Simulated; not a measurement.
**The beryllium atom (singlet): density functionals in aug-cc-pVDZ**

Aim: run the beryllium atom (singlet) with a set of functionals in one basis and compare levels, spin and time.

Program: an electronic-structure code, Gaussian basis. Level of theory: aug-cc-pVDZ, all electrons in the functionals, frozen cores in the correlation of double hybrids and RPA. These are calculated values, not measurements.

The runs, in order: SPW92, PBE, BLYP, revPBE, r2SCAN, B97M-V, PBE0, B3LYP, r2SCANh, r2SCAN0, BHLYP, CAM-B3LYP, wB97X-V, wB97M-V, HSE06, B2PLYP, PBE-QIDH, RPA-PBE.

**1. The atom**

A free atom, in its lowest state of this spin that the program finds.

1 atom, charge 0, spin multiplicity 1.

No dispersion term is added; B97M-V, wB97X-V, wB97M-V hold VV10 nonlocal correlation. B3LYP takes the VWN-RPA correlation. HSE06 is the plane-wave form.

**2. SPW92 (unrestricted)**

Input file in.yaml:

```yaml
crystal:
  periodic: [false, false, false]
  atoms:
    - {symbol: Be, position_ang: [0.000000, 0.000000, 0.000000]}
basis:
  gaussian: {orbitals: aug-cc-pVDZ}
magnetization: {spin_polarized: true, initial_magnetization: 0}
hamiltonian: {xc: {name: SPW92}}
```

Run with:

```
$ dft run in.yaml --threads 1 --pin off --events-out ev --progress --plain --max-ram 2393MiB
```

What it wrote:

```text
Functional definition: SPW92
  name "SPW92"
  cite "Dirac, Proc. Camb. Phil. Soc. 26, 376 (1930) doi:10.1017/S0305004100016108"
  cite "Slater, Phys. Rev. 81, 385 (1951) doi:10.1103/PhysRev.81.385"
  cite "Perdew & Wang, Phys. Rev. B 45, 13244 (1992) doi:10.1103/PhysRevB.45.13244"
  exchange = slater_x
  correlation = pw_c
159 factors; their error is unknown
mean field evaluation 1: about -393.0269 eV, gradient 4.1e-2 eV
mean field evaluation 2: about -393.0111 eV, gradient 4.3e-2 eV
mean field evaluation 4: about -393.0111 eV, gradient 3.8e-4 eV
mean field evaluation 8: about -393.0111 eV, gradient 3.4e-6 eV
mean field -393.01109002 eV, -14.4428911657 hartree, gradient 3.4e-6 eV, S^2 0.000000; 0 other end points of the search recorded, 0 dependent functions left out
reference -393.01111517 eV, -14.4428920900 hartree; 2, 2 occupied and 21, 21 virtual orbitals, 159 factors
Total energy: -393.01111517 eV, -14.4428920900 hartree
```

Run time: 0.12 s. Hardware: 1 thread of Arm Neoverse V2, shared host.

From the report: ⟨S²⟩ of the determinant 0.000 (pure singlet: 0.00).

**3. PBE (unrestricted)**

in.yaml, as its differences from that of step 2:

```diff
@@ -7,2 +7,3 @@
 magnetization: {spin_polarized: true, initial_magnetization: 0}
-hamiltonian: {xc: {name: SPW92}}
+hamiltonian: {xc: {name: PBE}}
+output: {orbitals: {seedname: orbitals}}
```

The command is unchanged.

What it wrote:

```text
Functional definition: PBE
  name "PBE"
  cite "Perdew, Burke & Ernzerhof, Phys. Rev. Lett. 77, 3865 (1996) doi:10.1103/PhysRevLett.77.3865"
  parent pbe
  parameter kappa = 0.804
  parameter beta = 0.06672455060314922
  exchange = pbe_x(kappa = kappa, mu = beta*pi^2/3)
  correlation = pbe_c(beta = beta)
159 factors; their error is unknown
mean field evaluation 1: about -398.0562 eV, gradient 8.5e-2 eV
mean field evaluation 2: about -398.0397 eV, gradient 1.1e-1 eV
mean field evaluation 4: about -398.0400 eV, gradient 7.6e-5 eV
mean field evaluation 8: about -397.0032 eV, gradient 3.7e0 eV
mean field -398.03999469 eV, -14.6277000035 hartree, gradient 4.1e-5 eV, S^2 0.000000; 1 other end points of the search recorded, 0 dependent functions left out
reference -398.04002153 eV, -14.6277009901 hartree; 2, 2 occupied and 21, 21 virtual orbitals, 159 factors
Total energy: -398.04002153 eV, -14.6277009901 hartree
```

It took 0.24 s on 1 thread of Arm Neoverse V2, shared host.

From the report: ⟨S²⟩ of the determinant 0.000 (pure singlet: 0.00).

**4. BLYP (unrestricted)**

in.yaml, as its differences from that of step 3:

```diff
@@ -7,3 +7,2 @@
 magnetization: {spin_polarized: true, initial_magnetization: 0}
-hamiltonian: {xc: {name: PBE}}
-output: {orbitals: {seedname: orbitals}}
+hamiltonian: {xc: {name: BLYP}}
```

Same command.

What it wrote:

```text
Functional definition: BLYP
  name "BLYP"
  cite "Becke, Phys. Rev. A 38, 3098 (1988) doi:10.1103/PhysRevA.38.3098"
  cite "Lee, Yang & Parr, Phys. Rev. B 37, 785 (1988) doi:10.1103/PhysRevB.37.785"
  parameter beta = 0.0042
  parameter a = 0.04918
  parameter b = 0.132
  parameter c = 0.2533
  parameter d = 0.349
  exchange = b88_x(beta = beta)
  correlation = lyp_c(a = a, b = b, c = c, d = d)
159 factors; their error is unknown
mean field evaluation 1: about -398.8982 eV, gradient 1.2e-1 eV
mean field evaluation 2: about -398.8985 eV, gradient 3.3e-2 eV
mean field evaluation 4: about -398.8825 eV, gradient 2.7e-4 eV
mean field evaluation 8: about -397.7410 eV, gradient 3.9e0 eV
mean field -398.88250980 eV, -14.6586618630 hartree, gradient 1.4e-5 eV, S^2 0.000000; 1 other end points of the search recorded, 0 dependent functions left out
reference -398.88270910 eV, -14.6586691869 hartree; 2, 2 occupied and 21, 21 virtual orbitals, 159 factors
Total energy: -398.88270910 eV, -14.6586691869 hartree
```

Run time: 0.24 s. Hardware: 1 thread of Arm Neoverse V2, shared host.

From the report: ⟨S²⟩ of the determinant 0.000 (pure singlet: 0.00).

**5. revPBE (unrestricted)**

in.yaml, as its differences from that of step 4:

```diff
@@ -7,2 +7,2 @@
 magnetization: {spin_polarized: true, initial_magnetization: 0}
-hamiltonian: {xc: {name: BLYP}}
+hamiltonian: {xc: {name: revPBE}}
```

The command is unchanged.

What it wrote:

```text
Functional definition: revPBE
  name "revPBE"
  cite "Zhang & Yang, Phys. Rev. Lett. 80, 890 (1998) doi:10.1103/PhysRevLett.80.890"
  cite "Perdew, Burke & Ernzerhof, Phys. Rev. Lett. 77, 3865 (1996) doi:10.1103/PhysRevLett.77.3865"
  parameter kappa = 1.245
  parameter beta = 0.06672455060314922
  exchange = pbe_x(kappa = kappa, mu = beta*pi^2/3)
  correlation = pbe_c(beta = beta)
159 factors; their error is unknown
mean field evaluation 1: about -398.9998 eV, gradient 8.5e-2 eV
mean field evaluation 2: about -398.9830 eV, gradient 1.1e-1 eV
mean field evaluation 4: about -398.9832 eV, gradient 5.2e-5 eV
mean field evaluation 8: about -398.9832 eV, gradient 4.6e-6 eV
mean field -398.98322055 eV, -14.6623629147 hartree, gradient 4.5e-6 eV, S^2 0.000000; 1 other end points of the search recorded, 0 dependent functions left out
reference -398.98325404 eV, -14.6623641455 hartree; 2, 2 occupied and 21, 21 virtual orbitals, 159 factors
Total energy: -398.98325404 eV, -14.6623641455 hartree
```

It took 0.24 s on 1 thread of Arm Neoverse V2, shared host.

From the report: ⟨S²⟩ of the determinant 0.000 (pure singlet: 0.00).

**6. r2SCAN (unrestricted)**

in.yaml, as its differences from that of step 5:

```diff
@@ -7,2 +7,2 @@
 magnetization: {spin_polarized: true, initial_magnetization: 0}
-hamiltonian: {xc: {name: revPBE}}
+hamiltonian: {xc: {name: r2SCAN}}
```

Same command.

What it wrote:

```text
Functional definition: r2SCAN
  name "r2SCAN"
  cite "Furness, Kaplan, Ning, Perdew & Sun, J. Phys. Chem. Lett. 11, 8208 (2020) doi:10.1021/acs.jpclett.0c02405"
  cite "Furness, Kaplan, Ning, Perdew & Sun, J. Phys. Chem. Lett. 11, 9248 (2020) doi:10.1021/acs.jpclett.0c03077"
  parent r2scan
  parameter k0 = 0.174
  parameter k1 = 0.065
  parameter a1 = 4.9479
  exchange = r2scan_x(k0 = k0, k1 = k1, a1 = a1)
  correlation = r2scan_c
159 factors; their error is unknown
mean field evaluation 1: about -398.5961 eV, gradient 3.9e-2 eV
mean field evaluation 2: about -398.5806 eV, gradient 4.7e-2 eV
mean field evaluation 4: about -398.5806 eV, gradient 1.0e-3 eV
mean field evaluation 8: about -398.5806 eV, gradient 1.2e-5 eV
mean field evaluation 16: about -398.5414 eV, gradient 3.6e-1 eV
mean field -398.58063925 eV, -14.6475683249 hartree, gradient 1.2e-5 eV, S^2 0.000000; 2 other end points of the search recorded, 0 dependent functions left out
reference -398.58064847 eV, -14.6475686637 hartree; 2, 2 occupied and 21, 21 virtual orbitals, 159 factors
Total energy: -398.58064847 eV, -14.6475686637 hartree
```

It took 0.84 s on 1 thread of Arm Neoverse V2, shared host.

From the report: ⟨S²⟩ of the determinant 0.000 (pure singlet: 0.00).

**7. B97M-V (unrestricted)**

in.yaml, as its differences from that of step 6:

```diff
@@ -7,2 +7,2 @@
 magnetization: {spin_polarized: true, initial_magnetization: 0}
-hamiltonian: {xc: {name: r2SCAN}}
+hamiltonian: {xc: {name: B97M-V}}
```

The command is unchanged.

What it wrote:

```text
Functional definition: B97M-V
  name "B97M-V"
  cite "Mardirossian & Head-Gordon, J. Chem. Phys. 142, 074111 (2015) doi:10.1063/1.4907719"
  cite "Becke, J. Chem. Phys. 107, 8554 (1997) doi:10.1063/1.475007"
  cite "Vydrov & Van Voorhis, J. Chem. Phys. 133, 244103 (2010) doi:10.1063/1.3521275"
  # Of w^i u^j: cxij and so on, Table III.
  parameter cx00 = 1.000
  parameter cx01 = 1.308
  parameter cx02 = 1.901
  parameter cx10 = 0.416
  parameter cx11 = 3.070
  parameter css00 = 1.000
  parameter css02 = -1.855
  parameter css10 = -5.668
  parameter css32 = -20.497
  parameter css42 = -20.364
  parameter cos00 = 1.000
  parameter cos01 = 1.573
  parameter cos03 = -6.298
  parameter cos10 = 2.535
  parameter cos32 = -6.427
  parameter b = 6.0
  parameter c = 0.01
  gx(w, u) = cx00 + cx01*u + cx02*u^2 + (cx10 + cx11*u)*w
  gss(w, u) = css00 + css02*u^2 + css10*w + (css32*w^3 + css42*w^4)*u^2
  gos(w, u) = cos00 + cos01*u + cos03*u^3 + cos10*w + cos32*w^3*u^2
  exchange = spin_sum(e_x_unif_s*gx(b97_w, b97_u_x))
  correlation = spin_sum(e_c_pw_mod_same_spin*gss(b97_w, b97_u_same))
      + integral(e_c_pw_mod_opposite_spin*gos(b97_w_opposite, b97_u_opposite)) + vv10(b, c)
159 factors; their error is unknown
mean field evaluation 1: about -399.7003 eV, gradient 5.4e-2 eV
mean field evaluation 2: about -399.6845 eV, gradient 7.6e-2 eV
mean field evaluation 4: about -399.6846 eV, gradient 1.1e-4 eV
mean field evaluation 8: about -399.6846 eV, gradient 6.4e-6 eV
mean field -399.68458727 eV, -14.6881376661 hartree, gradient 6.4e-6 eV, S^2 0.000000; 0 other end points of the search recorded, 0 dependent functions left out
reference -399.68463542 eV, -14.6881394358 hartree; 2, 2 occupied and 21, 21 virtual orbitals, 159 factors
Total energy: -399.68463542 eV, -14.6881394358 hartree
```

Wall time 0.72 s (1 thread of Arm Neoverse V2, shared host).

From the report: ⟨S²⟩ of the determinant 0.000 (pure singlet: 0.00).

**8. PBE0 (unrestricted)**

in.yaml, as its differences from that of step 7:

```diff
@@ -7,2 +7,3 @@
 magnetization: {spin_polarized: true, initial_magnetization: 0}
-hamiltonian: {xc: {name: B97M-V}}
+hamiltonian: {xc: {name: PBE0}}
+output: {orbitals: {seedname: orbitals}}
```

Launched as before.

What it wrote:

```text
Functional definition: PBE0
  name "PBE0"
  cite "Adamo & Barone, J. Chem. Phys. 110, 6158 (1999) doi:10.1063/1.478522"
  cite "Perdew, Burke & Ernzerhof, Phys. Rev. Lett. 77, 3865 (1996) doi:10.1103/PhysRevLett.77.3865"
  parent pbe
  parameter a = 0.25
  parameter kappa = 0.804
  parameter beta = 0.06672455060314922
  exchange = (1 - a)*pbe_x(kappa = kappa, mu = beta*pi^2/3) + a*exact_x
  correlation = pbe_c(beta = beta)
159 factors; their error is unknown
mean field evaluation 1: about -398.2574 eV, gradient 4.4e-2 eV
mean field evaluation 2: about -398.2428 eV, gradient 7.3e-2 eV
mean field evaluation 4: about -398.2428 eV, gradient 2.3e-3 eV
mean field evaluation 8: about -398.2428 eV, gradient 7.2e-6 eV
mean field -398.24282641 eV, -14.6351539319 hartree, gradient 7.2e-6 eV, S^2 0.000000; 1 other end points of the search recorded, 0 dependent functions left out
reference -398.24284591 eV, -14.6351546483 hartree; 2, 2 occupied and 21, 21 virtual orbitals, 159 factors
Total energy: -398.24284591 eV, -14.6351546483 hartree
```

Wall time 0.24 s (1 thread of Arm Neoverse V2, shared host).

From the report: ⟨S²⟩ of the determinant 0.000 (pure singlet: 0.00).

**9. B3LYP (unrestricted)**

in.yaml, as its differences from that of step 8:

```diff
@@ -7,3 +7,2 @@
 magnetization: {spin_polarized: true, initial_magnetization: 0}
-hamiltonian: {xc: {name: PBE0}}
-output: {orbitals: {seedname: orbitals}}
+hamiltonian: {xc: {name: B3LYP}}
```

Launched as before.

What it wrote:

```text
Functional definition: B3LYP
  name "B3LYP"
  cite "Stephens, Devlin, Chabalowski & Frisch, J. Phys. Chem. 98, 11623 (1994) doi:10.1021/j100096a001"
  cite "Becke, Phys. Rev. A 38, 3098 (1988) doi:10.1103/PhysRevA.38.3098"
  cite "Lee, Yang & Parr, Phys. Rev. B 37, 785 (1988) doi:10.1103/PhysRevB.37.785"
  cite "Vosko, Wilk & Nusair, Can. J. Phys. 58, 1200 (1980) doi:10.1139/p80-159"
  parameter a0 = 0.2
  parameter ax = 0.72
  parameter ac = 0.81
  exchange = (1 - a0 - ax)*slater_x + ax*b88_x + a0*exact_x
  correlation = (1 - ac)*vwn_rpa_c + ac*lyp_c
159 factors; their error is unknown
mean field evaluation 1: about -399.2400 eV, gradient 6.3e-2 eV
mean field evaluation 2: about -399.2254 eV, gradient 8.8e-2 eV
mean field evaluation 4: about -399.2255 eV, gradient 1.9e-4 eV
mean field evaluation 8: about -398.1012 eV, gradient 3.8e0 eV
mean field -399.22546790 eV, -14.6712653406 hartree, gradient 5.3e-6 eV, S^2 0.000000; 1 other end points of the search recorded, 0 dependent functions left out
reference -399.22561817 eV, -14.6712708628 hartree; 2, 2 occupied and 21, 21 virtual orbitals, 159 factors
Total energy: -399.22561817 eV, -14.6712708628 hartree
```

Run time: 0.24 s. Hardware: 1 thread of Arm Neoverse V2, shared host.

From the report: ⟨S²⟩ of the determinant 0.000 (pure singlet: 0.00).

**10. r2SCANh (unrestricted)**

in.yaml, as its differences from that of step 9:

```diff
@@ -7,2 +7,2 @@
 magnetization: {spin_polarized: true, initial_magnetization: 0}
-hamiltonian: {xc: {name: B3LYP}}
+hamiltonian: {xc: {name: r2SCANh}}
```

The command is unchanged.

What it wrote:

```text
Functional definition: r2SCANh
  name "r2SCANh"
  cite "Bursch, Neugebauer, Ehlert & Grimme, J. Chem. Phys. 156, 134105 (2022) doi:10.1063/5.0086040"
  cite "Furness, Kaplan, Ning, Perdew & Sun, J. Phys. Chem. Lett. 11, 8208 (2020) doi:10.1021/acs.jpclett.0c02405"
  cite "Furness, Kaplan, Ning, Perdew & Sun, J. Phys. Chem. Lett. 11, 9248 (2020) doi:10.1021/acs.jpclett.0c03077"
  parent r2scan
  parameter a = 0.1
  parameter k0 = 0.174
  parameter k1 = 0.065
  parameter a1 = 4.9479
  exchange = (1 - a)*r2scan_x(k0 = k0, k1 = k1, a1 = a1) + a*exact_x
  correlation = r2scan_c
159 factors; their error is unknown
mean field evaluation 1: about -398.6158 eV, gradient 3.9e-2 eV
mean field evaluation 2: about -398.6012 eV, gradient 5.4e-2 eV
mean field evaluation 4: about -398.6013 eV, gradient 1.4e-3 eV
mean field evaluation 8: about -398.6013 eV, gradient 3.0e-5 eV
mean field evaluation 16: about -397.7777 eV, gradient 3.6e0 eV
mean field -398.60126405 eV, -14.6483262723 hartree, gradient 5.6e-6 eV, S^2 0.000000; 2 other end points of the search recorded, 0 dependent functions left out
reference -398.60127269 eV, -14.6483265897 hartree; 2, 2 occupied and 21, 21 virtual orbitals, 159 factors
Total energy: -398.60127269 eV, -14.6483265897 hartree
```

Run time: 0.84 s. Hardware: 1 thread of Arm Neoverse V2, shared host.

From the report: ⟨S²⟩ of the determinant 0.000 (pure singlet: 0.00).

**11. r2SCAN0 (unrestricted)**

in.yaml, as its differences from that of step 10:

```diff
@@ -7,2 +7,2 @@
 magnetization: {spin_polarized: true, initial_magnetization: 0}
-hamiltonian: {xc: {name: r2SCANh}}
+hamiltonian: {xc: {name: r2SCAN0}}
```

Same command.

What it wrote:

```text
Functional definition: r2SCAN0
  name "r2SCAN0"
  cite "Bursch, Neugebauer, Ehlert & Grimme, J. Chem. Phys. 156, 134105 (2022) doi:10.1063/5.0086040"
  cite "Furness, Kaplan, Ning, Perdew & Sun, J. Phys. Chem. Lett. 11, 8208 (2020) doi:10.1021/acs.jpclett.0c02405"
  cite "Furness, Kaplan, Ning, Perdew & Sun, J. Phys. Chem. Lett. 11, 9248 (2020) doi:10.1021/acs.jpclett.0c03077"
  parent r2scan
  parameter a = 0.25
  parameter k0 = 0.174
  parameter k1 = 0.065
  parameter a1 = 4.9479
  exchange = (1 - a)*r2scan_x(k0 = k0, k1 = k1, a1 = a1) + a*exact_x
  correlation = r2scan_c
159 factors; their error is unknown
mean field evaluation 1: about -398.6457 eV, gradient 4.8e-2 eV
mean field evaluation 2: about -398.6325 eV, gradient 6.7e-2 eV
mean field evaluation 4: about -398.6326 eV, gradient 1.4e-3 eV
mean field evaluation 8: about -398.6326 eV, gradient 1.9e-5 eV
mean field evaluation 16: about -397.7952 eV, gradient 3.6e0 eV
mean field -398.63258240 eV, -14.6494772003 hartree, gradient 1.5e-6 eV, S^2 0.000000; 2 other end points of the search recorded, 0 dependent functions left out
reference -398.63259009 eV, -14.6494774830 hartree; 2, 2 occupied and 21, 21 virtual orbitals, 159 factors
Total energy: -398.63259009 eV, -14.6494774830 hartree
```

Run time: 0.84 s. Hardware: 1 thread of Arm Neoverse V2, shared host.

From the report: ⟨S²⟩ of the determinant 0.000 (pure singlet: 0.00).

**12. BHLYP (unrestricted)**

in.yaml, as its differences from that of step 11:

```diff
@@ -7,2 +7,2 @@
 magnetization: {spin_polarized: true, initial_magnetization: 0}
-hamiltonian: {xc: {name: r2SCAN0}}
+hamiltonian: {xc: {name: BHLYP}}
```

Same command.

What it wrote:

```text
Functional definition: BHLYP
  name "BHLYP"
  cite "Becke, J. Chem. Phys. 98, 1372 (1993) doi:10.1063/1.464304"
  cite "Becke, Phys. Rev. A 38, 3098 (1988) doi:10.1103/PhysRevA.38.3098"
  cite "Lee, Yang & Parr, Phys. Rev. B 37, 785 (1988) doi:10.1103/PhysRevB.37.785"
  parameter a = 0.5
  exchange = (1 - a)*b88_x + a*exact_x
  correlation = lyp_c
159 factors; their error is unknown
mean field evaluation 1: about -399.0041 eV, gradient 6.4e-2 eV
mean field evaluation 2: about -398.9918 eV, gradient 7.6e-2 eV
mean field evaluation 4: about -398.9918 eV, gradient 4.2e-4 eV
mean field evaluation 8: about -397.8977 eV, gradient 3.8e0 eV
mean field -398.99181249 eV, -14.6626786628 hartree, gradient 2.1e-6 eV, S^2 0.000000; 2 other end points of the search recorded, 0 dependent functions left out
reference -398.99191392 eV, -14.6626823900 hartree; 2, 2 occupied and 21, 21 virtual orbitals, 159 factors
Total energy: -398.99191392 eV, -14.6626823900 hartree
```

Run time: 0.24 s. Hardware: 1 thread of Arm Neoverse V2, shared host.

From the report: ⟨S²⟩ of the determinant 0.000 (pure singlet: 0.00).

**13. CAM-B3LYP (unrestricted)**

in.yaml, as its differences from that of step 12:

```diff
@@ -7,2 +7,2 @@
 magnetization: {spin_polarized: true, initial_magnetization: 0}
-hamiltonian: {xc: {name: BHLYP}}
+hamiltonian: {xc: {name: CAM-B3LYP}}
```

Launched as before.

What it wrote:

```text
Functional definition: CAM-B3LYP
  name "CAM-B3LYP"
  cite "Yanai, Tew & Handy, Chem. Phys. Lett. 393, 51 (2004) doi:10.1016/j.cplett.2004.06.011"
  cite "Iikura, Tsuneda, Yanai & Hirao, J. Chem. Phys. 115, 3540 (2001) doi:10.1063/1.1383587"
  cite "Becke, Phys. Rev. A 38, 3098 (1988) doi:10.1103/PhysRevA.38.3098"
  cite "Lee, Yang & Parr, Phys. Rev. B 37, 785 (1988) doi:10.1103/PhysRevB.37.785"
  cite "Vosko, Wilk & Nusair, Can. J. Phys. 58, 1200 (1980) doi:10.1139/p80-159"
  parameter alpha = 0.19
  parameter beta = 0.46
  parameter omega = 0.33/bohr
  parameter ac = 0.81
  # Exact exchange under (alpha + beta erf(omega r))/r, Becke's under what is left of 1/r.
  exchange = (1 - alpha - beta)*b88_x + beta*b88_x_sr(omega) + alpha*exact_x + beta*exact_x_lr(omega)
  correlation = (1 - ac)*vwn5_c + ac*lyp_c
159 factors; their error is unknown
77 factors; integrals over basis functions are off by at most 6.6e-5 eV
mean field evaluation 1: about -398.6108 eV, gradient 1.0e-1 eV
mean field evaluation 2: about -398.6108 eV, gradient 1.0e-1 eV
mean field evaluation 4: about -398.5963 eV, gradient 3.0e-2 eV
mean field evaluation 8: about -398.5963 eV, gradient 4.0e-7 eV
mean field evaluation 16: about -398.4173 eV, gradient 1.4e0 eV
mean field -398.59626636 eV, -14.6481426104 hartree, gradient 2.5e-6 eV, S^2 0.000000; 2 other end points of the search recorded, 0 dependent functions left out
reference -398.59634006 eV, -14.6481453189 hartree; 2, 2 occupied and 21, 21 virtual orbitals, 159 factors
Total energy: -398.59634006 eV, -14.6481453189 hartree
```

Run time: 0.36 s. Hardware: 1 thread of Arm Neoverse V2, shared host.

From the report: ⟨S²⟩ of the determinant 0.000 (pure singlet: 0.00).

**14. wB97X-V (unrestricted)**

in.yaml, as its differences from that of step 13:

```diff
@@ -7,2 +7,2 @@
 magnetization: {spin_polarized: true, initial_magnetization: 0}
-hamiltonian: {xc: {name: CAM-B3LYP}}
+hamiltonian: {xc: {name: wB97X-V}}
```

The command is unchanged.

What it wrote:

```text
Functional definition: wB97X-V
  name "wB97X-V"
  cite "Mardirossian & Head-Gordon, Phys. Chem. Chem. Phys. 16, 9904 (2014) doi:10.1039/C3CP54374A"
  cite "Becke, J. Chem. Phys. 107, 8554 (1997) doi:10.1063/1.475007"
  cite "Vydrov & Van Voorhis, J. Chem. Phys. 133, 244103 (2010) doi:10.1063/1.3521275"
  parameter omega = 0.3/bohr
  parameter cx = 0.167
  parameter cx1 = 0.603
  parameter cx2 = 1.194
  parameter css0 = 0.556
  parameter css1 = -0.257
  parameter cos0 = 1.219
  parameter cos1 = -1.850
  parameter b = 6.0
  parameter c = 0.01
  exchange = spin_sum(e_x_unif_sr(omega)*poly(b97_u_x, 1 - cx, cx1, cx2)) + cx*exact_x_sr(omega) + exact_x_lr(omega)
  correlation = spin_sum(e_c_pw_same_spin*poly(b97_u_same, css0, css1))
      + integral(e_c_pw_opposite_spin*poly(b97_u_opposite, cos0, cos1)) + vv10(b, c)
159 factors; their error is unknown
72 factors; integrals over basis functions are off by at most 1.6e-4 eV
mean field evaluation 1: about -398.9743 eV, gradient 1.6e-1 eV
mean field evaluation 2: about -398.9745 eV, gradient 1.6e-1 eV
mean field evaluation 4: about -398.9601 eV, gradient 4.1e-2 eV
mean field evaluation 8: about -398.9602 eV, gradient 1.2e-5 eV
mean field -398.96015095 eV, -14.6615151223 hartree, gradient 1.2e-5 eV, S^2 0.000000; 0 other end points of the search recorded, 0 dependent functions left out
reference -398.96014983 eV, -14.6615150814 hartree; 2, 2 occupied and 21, 21 virtual orbitals, 159 factors
Total energy: -398.96014983 eV, -14.6615150814 hartree
```

Run time: 0.69 s. Hardware: 1 thread of Arm Neoverse V2, shared host.

From the report: ⟨S²⟩ of the determinant 0.000 (pure singlet: 0.00).

[end of part 1 of 2]
